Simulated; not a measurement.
## Co, first-principles data

Co:
```
CELL_PARAMETERS angstrom
      2.45593     0.00000     0.00000
     -1.22797     2.12690     0.00000
      0.00000     0.00000     3.96777
ATOMIC_POSITIONS crystal
  Co 0.66667 0.33333 0.25000
  Co 0.33333 0.66667 0.75000
```
The run is spin-polarised; directions of the spins, atom by atom: ↑ ↑.

Space group P6_3/mmc (No. 194), hcp (Mg type); conventional cell a = b = 2.4559 Å, c = 3.9678 Å, α = β = 90.00°, γ = 120.00°.

Method: PBEsol in a plane-wave PAW code. Structure relaxed to zero pressure with the same functional. Other levels are named where they apply.

### Cell and energy

- Volume per atom: 10.36 Å³
- Density: 9.44 g/cm³

### Electronic structure

Electronic character: metallic (no gap)
Density of states at the Fermi level: 0.82 states/eV per atom (mean over ±0.08 eV)

### Magnetism

Magnetic order: ferromagnetic
Net moment: 1.56 μB per atom

### Mechanics

Bulk modulus (Birch–Murnaghan fit): 2430 kbar
Pressure derivative B′: 5.0
Elastic constants (relaxed ions, GPa): C11 = 412, C12 = 192, C13 = 130, C33 = 462, C44 = 109
Mechanical stability: stable (all eigenvalues of C positive)
Hill bulk and shear moduli: 243 and 119 GPa
Young's modulus: 308 GPa
Poisson's ratio: 0.29
Debye temperature from the elastic constants: 542 K

Measured values beside these (the calculation is for a static lattice, so differences also hold thermal and zero-point effects unless the basis says static lattice):

```tsv
quantity	measured	PBEsol	basis and source
V (Å³/atom)	10.96	10.36	static lattice; 0 K; as given in K. Lejaeghere, V. Van Speybroeck, G. Van Oost et al., Critical reviews in solid state and materials sciences (2013), arXiv:1204.2733
B₀ (GPa)	193	243	static lattice; 0 K; zero-point energy and finite temperature contributions removed; as given in Vázquez-Parga, Fernández-Martínez, Viñes, J. Chem. Theory Comput. (2023), doi:10.1021/acs.jctc.3c00612
C11 (GPa)	306	412	temperature not stated; as given in Gerd Steinle-Neumann, Lars Stixrude, Ronald E. Cohen, Physical review. B, Condensed matter (1999), arXiv:cond-mat/9904431
C12 (GPa)	165	192	temperature not stated; as given in Gerd Steinle-Neumann, Lars Stixrude, Ronald E. Cohen, Physical review. B, Condensed matter (1999), arXiv:cond-mat/9904431
C13 (GPa)	102	130	temperature not stated; as given in Gerd Steinle-Neumann, Lars Stixrude, Ronald E. Cohen, Physical review. B, Condensed matter (1999), arXiv:cond-mat/9904431
C33 (GPa)	357	462	temperature not stated; as given in Gerd Steinle-Neumann, Lars Stixrude, Ronald E. Cohen, Physical review. B, Condensed matter (1999), arXiv:cond-mat/9904431
C44 (GPa)	75.0	109	temperature not stated; as given in Gerd Steinle-Neumann, Lars Stixrude, Ronald E. Cohen, Physical review. B, Condensed matter (1999), arXiv:cond-mat/9904431
```

Symmetry was held in the PBEsol relaxation. The final state is ferromagnetic, chosen from 5 collinear starts compared on coarse meshes (ties went to the first, and starts can fall back to one state), not a proven ground state. Textbook magnetic order: ferromagnetic. As this level gives no gap, shear constants depend on the k-mesh and smearing (Fermi–Dirac, 0.1 eV here). Axis ratios of metals converge slowly with the k-mesh, so a and c are less sure than the volume. On the denser mesh and wider smearing of the elastic run this cell carries a stress of 0.5 GPa.

Potentials: the earlier of the program's two PAW sets. The files were generated under PBE; for other functionals the program regenerates the frozen cores, and for LDA and PBEsol the local potential too.
